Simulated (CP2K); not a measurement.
# C3H8 (propane): PBE/def2-SVP

What is the vertical ionisation energy of C3H8 (propane) at PBE/def2-SVP? 

Program for the calculation: CP2K 2026.2.

1 further run of the same task is left out (set aside as unsound or not needed).

**What was measured.**

NIST CCCBDB quotes, for the gas: dipole moment 0.08 D.

The results are compared with them further down.

## Step 1: The structure to begin with

C3H8 has 11 atoms, charge 0, and is taken as a singlet. As SMILES, `CCC`. The coordinates come from a PBE0-D4/def2-TZVP relaxation.

Bond lengths: C1–C2 1.519 Å, C2–C3 1.519 Å, C1–H4 1.094 Å, C1–H5 1.094 Å, C1–H6 1.093 Å, C2–H7 1.095 Å, C2–H8 1.095 Å, C3–H9 1.093 Å, C3–H10 1.094 Å, C3–H11 1.094 Å. Some angles: C1–C2–C3 112.7°, C1–C2–H7 109.5°, C1–C2–H8 109.5°, C3–C2–H7 109.5°, C3–C2–H8 109.5°, C2–C1–H4 111.1°, C2–C1–H5 111.1°, C2–C1–H6 111.7°, C2–C3–H9 111.7°, C2–C3–H10 111.0°.

## Step 2: A single-point energy at PBE/def2-SVP

Input file mol.inp:

```
&GLOBAL
  PROJECT mol
  RUN_TYPE ENERGY
  PRINT_LEVEL MEDIUM
&END GLOBAL
&FORCE_EVAL
  METHOD QUICKSTEP
  &DFT
    BASIS_SET_FILE_NAME ./def2_svp.basis
    POTENTIAL_FILE_NAME POTENTIAL
    CHARGE 0
    MULTIPLICITY 1
    &QS
      METHOD GAPW
      EPS_DEFAULT 1.0E-10
    &END QS
    &MGRID
      CUTOFF 280
      REL_CUTOFF 50
      NGRIDS 4
    &END MGRID
    &POISSON
      PERIODIC NONE
      POISSON_SOLVER MULTIPOLE
    &END POISSON
    &SCF
      SCF_GUESS ATOMIC
      EPS_SCF 1.0E-07
      MAX_SCF 80
      ADDED_MOS 10
      &DIAGONALIZATION
        ALGORITHM STANDARD
      &END DIAGONALIZATION
      &MIXING
        METHOD DIRECT_P_MIXING
        ALPHA 0.4
      &END MIXING
    &END SCF
    &XC
      &XC_FUNCTIONAL
        &GGA_X_PBE
        &END GGA_X_PBE
        &GGA_C_PBE
        &END GGA_C_PBE
      &END XC_FUNCTIONAL
    &END XC
    &PRINT
      &MOMENTS
        PERIODIC F
        REFERENCE COM
        MAX_MOMENT 1
      &END MOMENTS
      &MO ON
        ENERGIES T
        OCCUPATION_NUMBERS T
        NDIGITS 6
        &EACH
          QS_SCF 0
        &END EACH
        ADD_LAST NUMERIC
      &END MO
      &LOWDIN ON
      &END LOWDIN
      &HIRSHFELD OFF
      &END HIRSHFELD
    &END PRINT
  &END DFT
  &SUBSYS
    &CELL
      ABC [angstrom] 10.3 10.2 9.6
      PERIODIC NONE
    &END CELL
    &COORD
      C     -0.832500     0.724300    -0.658500
      C     -0.124000     0.185100     0.572600
      C      0.924300    -0.861400     0.234500
      H     -1.340400    -0.077400    -1.202300
      H     -0.122300     1.189000    -1.348600
      H     -1.581700     1.475200    -0.396800
      H      0.347000     1.012100     1.114700
      H     -0.861000    -0.244700     1.259400
      H      1.423000    -1.237800     1.130800
      H      1.692700    -0.448800    -0.425700
      H      0.475000    -1.715700    -0.280200
    &END COORD
    &TOPOLOGY
      &CENTER_COORDINATES
      &END CENTER_COORDINATES
    &END TOPOLOGY
    &KIND C
      BASIS_SET def2-SVP
      POTENTIAL ALL
      LEBEDEV_GRID 194
      RADIAL_GRID 100
    &END KIND
    &KIND H
      BASIS_SET def2-SVP
      POTENTIAL ALL
      LEBEDEV_GRID 194
      RADIAL_GRID 100
    &END KIND
  &END SUBSYS
&END FORCE_EVAL
```

Run with:

```bash
OMP_NUM_THREADS=1 cp2k.psmp mol.inp > mol.out
```

What it wrote:

```text
CP2K| version string:                                       CP2K version 2026.2
[...]
 GLOBAL| Method name                                                        CP2K
[...]
 GLOBAL| Run type                                                         ENERGY
[...]
 DFT| Spin restricted Kohn-Sham (RKS) calculation                            RKS
 DFT| Multiplicity                                                             1
[...]
 DFT| Charge                                                                   0
[...]
 FUNCTIONAL| GGA_X_PBE:
[...]
 FUNCTIONAL| GGA_C_PBE:
[...]
 QS| Method:                                                                GAPW
[...]
 QS| Density cutoff [a.u.]:                                                140.0
[...]
 QS| Relative density cutoff [a.u.]:                                        25.0
[...]
                             - Atoms:                                         11
[...]
                             - Spherical basis functions:                     82
[...]
 Number of electrons:                                                         26
[...]
     1 P_Mix/Diag. 0.40E+00    1.0     0.55873260      -119.1484452306 -1.19E+02
[...]
    13 DIIS/Diag.  0.11E-06    1.1     0.00000003      -118.8684492787 -2.83E-12
  *** SCF run converged in    13 steps ***
[...]
  Overlap energy of the core charge distribution:               0.00000649823934
  Self energy of the core charge distribution:                -98.62203152810876
  Core Hamiltonian energy:                                    -17.77911602439856
  Hartree energy:                                              40.04856111264114
  Exchange-correlation energy:                                 -8.94433345207565
[...]
                     Mulliken Population Analysis
 #  Atom  Element  Kind  Atomic population                           Net charge
       1     C        1          6.040614                             -0.040614
       2     C        1          6.072579                             -0.072579
       3     C        1          6.040703                             -0.040703
       4     H        2          0.980744                              0.019256
       5     H        2          0.980726                              0.019274
       6     H        2          0.978695                              0.021305
       7     H        2          0.982916                              0.017084
       8     H        2          0.982886                              0.017114
       9     H        2          0.978638                              0.021362
      10     H        2          0.980750                              0.019250
      11     H        2          0.980750                              0.019250
 # Total charge                             26.000000                 -0.000000
[...]
  Dipole moment [Debye]
    X= -0.1252652E-01 Y=  0.1856349E-01 Z=  0.5729901E-01  Total=      0.0615199
 ENERGY| Total FORCE_EVAL ( QS ) energy [hartree]           -118.868449278740300
[...]
```

It took 15 s on 1 thread of Arm Neoverse V1, shared host; peak memory 0.57 GiB.

## Step 3: The doublet cation

Input file job.inp:

```
&GLOBAL
  PROJECT_NAME job
  RUN_TYPE ENERGY
  PRINT_LEVEL MEDIUM
&END
&FORCE_EVAL
  METHOD Quickstep
  &DFT
    BASIS_SET_FILE_NAME ./def2_svp.basis
    POTENTIAL_FILE_NAME POTENTIAL
    CHARGE 1
    MULTIPLICITY 2
    UKS T
    &QS
      METHOD GAPW
      EPS_DEFAULT 1.0E-10
    &END
    &MGRID
      CUTOFF 280
      REL_CUTOFF 50
      NGRIDS 4
    &END
    &POISSON
      PERIODIC NONE
      POISSON_SOLVER MULTIPOLE
    &END
    &SCF
      SCF_GUESS ATOMIC
      EPS_SCF 1.0E-06
      MAX_SCF 30
      &OT ON
        MINIMIZER DIIS
        PRECONDITIONER FULL_ALL
      &END
      &OUTER_SCF
        EPS_SCF 1.0E-06
        MAX_SCF 5
      &END
    &END
    &XC
      &XC_FUNCTIONAL
        &GGA_X_PBE
        &END
        &GGA_C_PBE
        &END
      &END
    &END
    &PRINT
      &MOMENTS
        PERIODIC F
        REFERENCE COM
        MAX_MOMENT 1
      &END
      &MO_CUBES
        NLUMO 3
        NHOMO -1
        WRITE_CUBE F
      &END
      &LOWDIN ON
      &END
      &HIRSHFELD OFF
      &END
      &MO_MOLDEN ON
        NDIGITS 8
        NLUMO 3
      &END
    &END
  &END
  &SUBSYS
    &CELL
      ABC [angstrom] 10.3 10.2 9.6
      PERIODIC NONE
    &END
    &COORD
      C      4.262000     5.944550     4.186100
      C      4.970500     5.405350     5.417200
      C      6.018800     4.358850     5.079100
      H      3.754100     5.142850     3.642300
      H      4.972200     6.409250     3.496000
      H      3.512800     6.695450     4.447800
      H      5.441500     6.232350     5.959300
      H      4.233500     4.975550     6.104000
      H      6.517500     3.982450     5.975400
      H      6.787200     4.771450     4.418900
      H      5.569500     3.504550     4.564400
    &END
    &KIND C
      BASIS_SET def2-SVP
      POTENTIAL ALL
      LEBEDEV_GRID 194
      RADIAL_GRID 100
    &END
    &KIND H
      BASIS_SET def2-SVP
      POTENTIAL ALL
      LEBEDEV_GRID 194
      RADIAL_GRID 100
    &END
  &END
&END
```

Run with:

```bash
OMP_NUM_THREADS=1 cp2k.psmp -i job.inp > job.out 2>&1
```

What it wrote, cut to the lines that bear on the results:

```text
CP2K| version string:                                       CP2K version 2026.2
[...]
 GLOBAL| Method name                                                        CP2K
[...]
 GLOBAL| Run type                                                         ENERGY
[...]
 DFT| Spin unrestricted (spin-polarized) Kohn-Sham calculation               UKS
 DFT| Multiplicity                                                             2
[...]
 DFT| Charge                                                                   1
[...]
 FUNCTIONAL| GGA_X_PBE:
[...]
 FUNCTIONAL| GGA_C_PBE:
[...]
 QS| Method:                                                                GAPW
[...]
 QS| Density cutoff [a.u.]:                                                140.0
[...]
 QS| Relative density cutoff [a.u.]:                                        25.0
[...]
                             - Atoms:                                         11
[...]
                             - Spherical basis functions:                     82
[...]
 Number of electrons:                                                         13
[...]
     1 OT DIIS     0.15E+00    1.9     0.22937432      -109.1178491610 -1.09E+02
[...]
    23 OT DIIS     0.15E+00    1.9     0.00000098      -118.4634202981 -3.67E-10
  *** SCF run converged in    23 steps ***
[...]
  Overlap energy of the core charge distribution:               0.00000649823934
  Self energy of the core charge distribution:                -98.62203152810876
  Core Hamiltonian energy:                                    -18.11727981667793
  Hartree energy:                                              40.41635998008753
  Exchange-correlation energy:                                 -8.59269589154298
[...]
 WARNING : did not converge in ot_eigensolver
 number of iterations          299  exceeded maximum
 current gradient / target gradient   1.4291909111482313E-004  /    1.0000000000000001E-005
[...]
 WARNING : did not converge in ot_eigensolver
 number of iterations          299  exceeded maximum
 current gradient / target gradient   6.6649669033241044E-005  /    1.0000000000000001E-005
[...]
  Dipole moment [Debye]
    X= -0.3501993E-01 Y=  0.5220984E-01 Z=  0.1614831E+00  Total=      0.1732889
[...]
 HOMO - LUMO gap [eV] :    0.137494
 ENERGY| Total FORCE_EVAL ( QS ) energy [hartree]           -118.463420298140761
[...]
```

It took 1.8 min on 1 thread of Arm Neoverse V1, shared host; peak memory 0.7 GiB.

## Step 4: Outcome

Level: PBE/def2-SVP.

```
                                          quantity          value
                        singlet C3H8: total energy  -118.86845 Eh
                       singlet C3H8: dipole moment         0.06 D
                         singlet C3H8: HOMO energy       -7.61 eV
                         singlet C3H8: LUMO energy        1.11 eV
                       singlet C3H8: HOMO–LUMO gap        8.72 eV
                      doublet cation: total energy  -118.46342 Eh
doublet cation: HOMO energy (highest over α and β)      -14.56 eV
 doublet cation: LUMO energy (lowest over α and β)      -14.42 eV
                              doublet cation: ⟨S²⟩          0.751
vertical ionisation energy (to the doublet cation)      11.021 eV
```

In words: The vertical ionisation energy comes to 11.02 eV (254 kcal/mol). −ε(HOMO) before ionisation, 7.61 eV, is 3.41 eV below this ionisation energy. At PBE/def2-SVP: The measured dipole moment is 0.08 D (NIST CCCBDB); the computed value is 0.02 D (23 %) too low.
